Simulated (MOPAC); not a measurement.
# NClO (nitrosyl chloride): AM1

Wanted: a structure relaxation of NClO (nitrosyl chloride). 

The results are computed with MOPAC 23.2.5.

3 further runs of the same task are left out: 1 that didn't finish, 2 set aside as unsound or not needed.

**What was measured.**

From NIST CCCBDB, for the gas: dipole moment 1.9 D.

From Active Thermochemical Tables, for the gas at 298.15 K: heat of formation 12.6 kcal/mol.

The runs below are set against these values where they give the same quantity.

**1. The structure to begin with**

NClO: 3 atoms, total charge 0, spin state singlet. SMILES: `O=NCl`. All atoms were displaced at random from a relaxed shape. The run starts from this shape.

Bond lengths: O1–N2 1.150 Å, N2–Cl3 1.801 Å. Angles: O1–N2–Cl3 116.0°.

**2. A geometry optimisation at AM1**

input.mop

```
am1 precise cycles=300 disp mullik gnorm=0.05 ef aux(precision=6) threads=1
optimise of ClNO

O      0.994131 +1    -0.317886 +1     0.506473 +1
N      0.014508 +1    -0.545469 +1    -0.052067 +1
Cl    -1.003642 +1     0.880125 +1    -0.471537 +1
```

Started as:

```console
mopac input.mop
```

input.out:

```text
MOPAC v23.2.5
AM1 CALCULATION RESULTS
[...]
 *  GNORM      - EXIT WHEN GRADIENT NORM DROPS BELOW 0.050
[...]
           Empirical Formula: N O Cl  =     3 atoms
      MOLECULAR POINT GROUP   :   Cs
[...]
 CYCLE:     1 TIME:   0.004 TIME LEFT:  2.00D  GRAD.:    91.083 HEAT:  6.652770
[...]
 CYCLE:     6 TIME:   0.000 TIME LEFT:  2.00D  GRAD.:     0.041 HEAT:  4.646262
[...]
     SCF FIELD WAS ACHIEVED
[...]
                              SUM =          4.64626 KCAL/MOL = FINAL HEAT OF FORMATION
          TOTAL ENERGY            =       -899.24420 EV
          ELECTRONIC ENERGY       =      -1686.97366 EV
          CORE-CORE REPULSION     =        787.72945 EV
          COSMO AREA              =         78.25 SQUARE ANGSTROMS
          COSMO VOLUME            =         59.94 CUBIC ANGSTROMS
          GRADIENT NORM           =          0.04083          =       0.02358 PER ATOM
          IONIZATION POTENTIAL    =         11.555569 EV
          HOMO LUMO ENERGIES (EV) =        -11.556 -1.028
          NO. OF FILLED LEVELS    =          9
          MOLECULAR WEIGHT        =         65.4591         POINT GROUP:  Cs
[...]
                             CARTESIAN COORDINATES
   1    O        0.982133033    -0.325997280     0.499116447
   2    N        0.004105190    -0.499525658    -0.053312842
   3   Cl       -0.989043328     0.856696181    -0.465811957
           Empirical Formula: N O Cl  =     3 atoms
      MOLECULAR POINT GROUP   :   Cs
[...]
              NET ATOMIC CHARGES AND DIPOLE CONTRIBUTIONS
  ATOM NO.   TYPE          CHARGE      No. of ELECS.   s-Pop       p-Pop
    1          O          -0.108038        6.1080     1.91826     4.18978
    2          N           0.289426        4.7106     1.83533     2.87525
    3         Cl          -0.181388        7.1814     1.99373     5.18766
 DIPOLE           X         Y         Z       TOTAL
 POINT-CHG.     0.358    -1.272     0.073     1.323
 HYBRID         0.218     0.682     0.186     0.740
 SUM            0.576    -0.589     0.258     0.863
[...]
 * JOB ENDED NORMALLY *
[...]
```

It took 0.06 s on 1 thread of Arm Neoverse N1, shared host.

Steps, from the record of the run:

```
step  energy from the first frame kept (eV)  largest force (eV/Å)
   0                                 0.0000                2.5802
   1                                -0.0249                3.6498
   2                                -0.0867                0.2865
   3                                -0.0870                0.0162
   4                                -0.0870                0.0074
   5                                -0.0870                0.0014
```

After the run. Bond lengths: O1–N2 1.137 Å, N2–Cl3 1.731 Å. Angles: O1–N2–Cl3 119.3°.

**3. Outcome**

Level: AM1.

```
               quantity         value
total energy at the end  -33.04661 Eh
          dipole moment        0.86 D
            HOMO energy     -11.56 eV
            LUMO energy      -1.03 eV
          HOMO–LUMO gap      10.53 eV
      heat of formation  4.6 kcal/mol
```

At the final geometry: Bond lengths: O1–N2 1.137 Å, N2–Cl3 1.731 Å. Angles: O1–N2–Cl3 119.3°. The optimisation took 5 steps and changed the energy by -0.087 eV. Mulliken charges run from -0.18 on Cl3 to +0.30 on N2. The measured dipole moment is 1.90 D (NIST CCCBDB); the computed value is 1.04 D (55 %) too low. The measured heat of formation at 298 K is 12.6 kcal/mol (Active Thermochemical Tables); the method is off by -7.9 kcal/mol.
